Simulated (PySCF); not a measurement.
**B3LYP/def2-TZVPP run of NOF (nitrosyl fluoride)**

What is the vertical ionisation energy of NOF (nitrosyl fluoride) at B3LYP/def2-TZVPP? 

The results are computed with PySCF 2.14.0.

5 further runs of the same task are left out: 5 set aside as unsound or not needed. Runs told in other sessions of the task aren't counted.

**1. The structure to begin with**

NOF: 3 atoms, total charge 0, spin state singlet. SMILES: `O=NF`. The shape is that of a GFN2-xTB optimisation.

Bond lengths: O1–N2 1.139 Å, N2–F3 1.492 Å. Angles: O1–N2–F3 111.3°.

**2. The energy at B3LYP/def2-TZVPP**

File run.py:

```python
# nitrosyl fluoride
from pyscf import gto, dft

mol = gto.M(
    atom='''
O      1.665302     0.459336     0.967256
N      0.278300    -0.910168     0.054972
F     -1.943621     0.450851    -1.022247
''',
    basis='def2-tzvpp',
    charge=0,
    max_memory=1860,
    verbose=4,
    unit='bohr',
)

mf = dft.RKS(mol)
mf.xc = 'b3lyp'
mf.conv_tol = 1e-10
mf.grids.level = 5
mf.kernel()
if not mf.converged:
    mf = mf.newton().run(mf.mo_coeff, mf.mo_occ)

etot = mf.e_tot
print('E = %.10f Eh' % etot)
```

The run is started by

```sh
$ OMP_NUM_THREADS=1 python run.py
```

Output:

```text
PySCF version 2.14.0

[INPUT] num. atoms = 3
[INPUT] num. electrons = 24
[INPUT] charge = 0
[INPUT] spin (= nelec alpha-beta = 2S) = 0
[INPUT] symmetry False subgroup None
[INPUT] Mole.unit = bohr
[INPUT] Symbol           X                Y                Z      unit          X                Y                Z       unit  Magmom
[INPUT]  1 O      0.881239867699   0.243070143355   0.511849832326 AA    1.665302000000   0.459336000000   0.967256000000 Bohr   0.0
[INPUT]  2 N      0.147270017799  -0.481640163709   0.029089929639 AA    0.278300000000  -0.910168000000   0.054972000000 Bohr   0.0
[INPUT]  3 F     -1.028519939866   0.238580074720  -0.540949816331 AA   -1.943621000000   0.450851000000  -1.022247000000 Bohr   0.0

nuclear repulsion = 65.8367336812847
number of shells = 33
number of NR pGTOs = 138
number of NR cGTOs = 93
basis = def2-tzvpp
ecp = {}

******** <class 'pyscf.dft.rks.RKS'> ********
method = RKS
initial guess = minao
damping factor = 0
level_shift factor = 0
DIIS = <class 'pyscf.scf.diis.CDIIS'>
diis_start_cycle = 1
diis_space = 8
diis_damp = 0
SCF conv_tol = 1e-10
SCF conv_tol_grad = None
SCF max_cycles = 50
direct_scf = True
direct_scf_tol = 1e-13
XC library pyscf.dft.libxc version 7.0.0
    S. Lehtola, C. Steigemann, M. J.T. Oliveira, and M. A.L. Marques.,  SoftwareX 7, 1–5 (2018)
XC functionals = b3lyp
    P. J. Stephens, F. J. Devlin, C. F. Chabalowski, and M. J. Frisch.,  J. Phys. Chem. 98, 11623 (1994)
radial grids:
    Treutler-Ahlrichs [JCP 102, 346 (1995); DOI:10.1063/1.469408] (M4) radial grids

becke partition: Becke, JCP 88, 2547 (1988); DOI:10.1063/1.454033
pruning grids: <function nwchem_prune>
grids dens level: 5
symmetrized grids: False
atomic radii adjust function: <function treutler_atomic_radii_adjust>
small_rho_cutoff = 0
Set gradient conv threshold to 1e-05
Initial guess from minao.
tot grids = 128976
init E= -230.135419178281
  HOMO = -0.328823816265199  LUMO = -0.120289045323585  gap/eV = 5.67452
cycle= 1 E= -229.652089402945  delta_E= 0.483  |g|= 0.957  |ddm|= 1.64
  HOMO = -0.27353984434189  LUMO = -0.191420288595037  gap/eV = 2.23459
cycle= 2 E= -228.768743678813  delta_E= 0.883  |g|= 2.51  |ddm|= 1.42
  HOMO = -0.351921348505883  LUMO = -0.135491088092937  gap/eV = 5.88937
cycle= 3 E= -229.778339015922  delta_E= -1.01  |g|= 0.456  |ddm|=  1.1
  HOMO = -0.349977957353332  LUMO = -0.145891647158596  gap/eV = 5.55347
cycle= 4 E= -229.805664786031  delta_E= -0.0273  |g|= 0.243  |ddm|= 0.322
  HOMO = -0.354421494428298  LUMO = -0.141624300803056  gap/eV = 5.79051
cycle= 5 E= -229.815255056075  delta_E= -0.00959  |g|= 0.0253  |ddm|= 0.0996
  HOMO = -0.352804889795248  LUMO = -0.138087871091614  gap/eV = 5.84275
cycle= 6 E= -229.815386247063  delta_E= -0.000131  |g|= 0.0029  |ddm|= 0.0161
  HOMO = -0.353382702526741  LUMO = -0.138488399379167  gap/eV = 5.84757
cycle= 7 E= -229.815387932677  delta_E= -1.69e-06  |g|= 0.00113  |ddm|= 0.00281
  HOMO = -0.353218512210521  LUMO = -0.138314976428912  gap/eV = 5.84782
cycle= 8 E= -229.815388157723  delta_E= -2.25e-07  |g|= 0.000333  |ddm|= 0.00078
  HOMO = -0.353240634103411  LUMO = -0.138350487750788  gap/eV = 5.84746
cycle= 9 E= -229.815388181969  delta_E= -2.42e-08  |g|= 3.93e-05  |ddm|= 0.000251
  HOMO = -0.35323571573408  LUMO = -0.138348232504509  gap/eV = 5.84739
cycle= 10 E= -229.815388182336  delta_E= -3.68e-10  |g|= 2.01e-05  |ddm|= 5.4e-05
  HOMO = -0.353236234374876  LUMO = -0.138347532355457  gap/eV = 5.84742
cycle= 11 E= -229.815388182415  delta_E= -7.85e-11  |g|= 1.21e-06  |ddm|= 1.21e-05
  HOMO = -0.353236223952056  LUMO = -0.138347490504643  gap/eV = 5.84742
Extra cycle  E= -229.815388182414  delta_E= 6.82e-13  |g|= 2.77e-06  |ddm|= 1.75e-06
converged SCF energy = -229.815388182414
E = -229.8153881824 Eh
```

Wall time 8.4 s (1 thread of Arm Neoverse V2, shared host); peak memory 0.44 GiB.

**3. The doublet cation**

File input.py:

```python
from pyscf import gto, dft

mol = gto.M(
    atom='''
O      1.665302     0.459336     0.967256
N      0.278300    -0.910168     0.054972
F     -1.943621     0.450851    -1.022247
''',
    basis='def2-tzvpp',
    unit='bohr',
    verbose=4,
    max_memory=1860,
    spin=1,
    charge=1,
)

calc0 = dft.UKS(mol, xc='b3lyp')
calc0.conv_tol = 1e-10
calc0.grids.level = 5
calc0.kernel()
if not calc0.converged:
    calc0 = calc0.newton().run(calc0.mo_coeff, calc0.mo_occ)

e_tot = calc0.e_tot
print('Final energy', e_tot)
```

The run is started by

```sh
$ OMP_NUM_THREADS=1 python input.py
```

Output:

```text
PySCF version 2.14.0

[INPUT] num. atoms = 3
[INPUT] num. electrons = 23
[INPUT] charge = 1
[INPUT] spin (= nelec alpha-beta = 2S) = 1
[INPUT] symmetry False subgroup None
[INPUT] Mole.unit = bohr
[INPUT] Symbol           X                Y                Z      unit          X                Y                Z       unit  Magmom
[INPUT]  1 O      0.881239867699   0.243070143355   0.511849832326 AA    1.665302000000   0.459336000000   0.967256000000 Bohr   0.0
[INPUT]  2 N      0.147270017799  -0.481640163709   0.029089929639 AA    0.278300000000  -0.910168000000   0.054972000000 Bohr   0.0
[INPUT]  3 F     -1.028519939866   0.238580074720  -0.540949816331 AA   -1.943621000000   0.450851000000  -1.022247000000 Bohr   0.0

nuclear repulsion = 65.8367336812847
number of shells = 33
number of NR pGTOs = 138
number of NR cGTOs = 93
basis = def2-tzvpp
ecp = {}

******** <class 'pyscf.dft.uks.UKS'> ********
method = UKS
initial guess = minao
damping factor = 0
level_shift factor = 0
DIIS = <class 'pyscf.scf.diis.CDIIS'>
diis_start_cycle = 1
diis_space = 8
diis_damp = 0
SCF conv_tol = 1e-10
SCF conv_tol_grad = None
SCF max_cycles = 50
direct_scf = True
direct_scf_tol = 1e-13
number electrons alpha = 12  beta = 11
XC library pyscf.dft.libxc version 7.0.0
    S. Lehtola, C. Steigemann, M. J.T. Oliveira, and M. A.L. Marques.,  SoftwareX 7, 1–5 (2018)
XC functionals = b3lyp
    P. J. Stephens, F. J. Devlin, C. F. Chabalowski, and M. J. Frisch.,  J. Phys. Chem. 98, 11623 (1994)
radial grids:
    Treutler-Ahlrichs [JCP 102, 346 (1995); DOI:10.1063/1.469408] (M4) radial grids

becke partition: Becke, JCP 88, 2547 (1988); DOI:10.1063/1.454033
pruning grids: <function nwchem_prune>
grids dens level: 5
symmetrized grids: False
atomic radii adjust function: <function treutler_atomic_radii_adjust>
small_rho_cutoff = 0
Set gradient conv threshold to 1e-05
tot grids = 128976
init E= -230.135419178281
[... the frontier-level lines of each cycle are left out ...]

cycle= 1 E= -229.07735886294  delta_E= 1.06  |g|= 0.757  |ddm|= 1.16
cycle= 2 E= -227.765985383985  delta_E= 1.31  |g|= 2.12  |ddm|= 1.19
cycle= 3 E= -229.299306061479  delta_E= -1.53  |g|= 0.31  |ddm|= 0.821
cycle= 4 E= -229.289588509502  delta_E= 0.00972  |g|= 0.349  |ddm|= 0.265
cycle= 5 E= -229.332595910204  delta_E= -0.043  |g|= 0.0502  |ddm|= 0.162
cycle= 6 E= -229.333508635657  delta_E= -0.000913  |g|= 0.0115  |ddm|= 0.0239
cycle= 7 E= -229.333651659181  delta_E= -0.000143  |g|= 0.00442  |ddm|= 0.0155
cycle= 8 E= -229.333674426408  delta_E= -2.28e-05  |g|= 0.00107  |ddm|= 0.00661
cycle= 9 E= -229.333676357283  delta_E= -1.93e-06  |g|= 0.000419  |ddm|= 0.00199
cycle= 10 E= -229.333676728155  delta_E= -3.71e-07  |g|= 0.000208  |ddm|= 0.000802
cycle= 11 E= -229.333676833729  delta_E= -1.06e-07  |g|= 7.17e-05  |ddm|= 0.000494
cycle= 12 E= -229.333676849986  delta_E= -1.63e-08  |g|= 3.64e-05  |ddm|= 0.000226
cycle= 13 E= -229.333676851634  delta_E= -1.65e-09  |g|= 9.19e-06  |ddm|= 7.17e-05
cycle= 14 E= -229.333676851679  delta_E= -4.54e-11  |g|= 1.04e-05  |ddm|= 1.75e-05
cycle= 15 E= -229.333676851717  delta_E= -3.84e-11  |g|= 2.08e-06  |ddm|= 4.26e-06
Extra cycle  E= -229.333676851722  delta_E= -4.26e-12  |g|= 2.85e-06  |ddm|= 3.72e-06
converged SCF energy = -229.333676851722  <S^2> = 0.7664414  2S+1 = 2.0163744
Final energy -229.33367685172175
```

Run time: 19 s. Hardware: 1 thread of Arm Neoverse V2, shared host; peak memory 0.46 GiB.

**4. Summary of results**

Level: B3LYP/def2-TZVPP.

| quantity | value |
| --- | --- |
| singlet NOF: total energy | -229.81539 Eh |
| singlet NOF: dipole moment | 1.38 D |
| singlet NOF: HOMO energy | -9.61 eV |
| singlet NOF: LUMO energy | -3.76 eV |
| singlet NOF: HOMO–LUMO gap | 5.85 eV |
| doublet cation: total energy | -229.33368 Eh |
| doublet cation: HOMO energy (highest over α and β) | -20.90 eV |
| doublet cation: LUMO energy (lowest over α and β) | -16.64 eV |
| doublet cation: ⟨S²⟩ | 0.766 |
| vertical ionisation energy (to the doublet cation) | 13.108 eV |

**Reading.** Removing an electron at fixed nuclei costs 13.11 eV (302 kcal/mol). −ε(HOMO) before ionisation, 9.61 eV, is 3.50 eV below this ionisation energy. Mulliken charges (singlet NOF) run from -0.22 on F3 to +0.25 on N2.
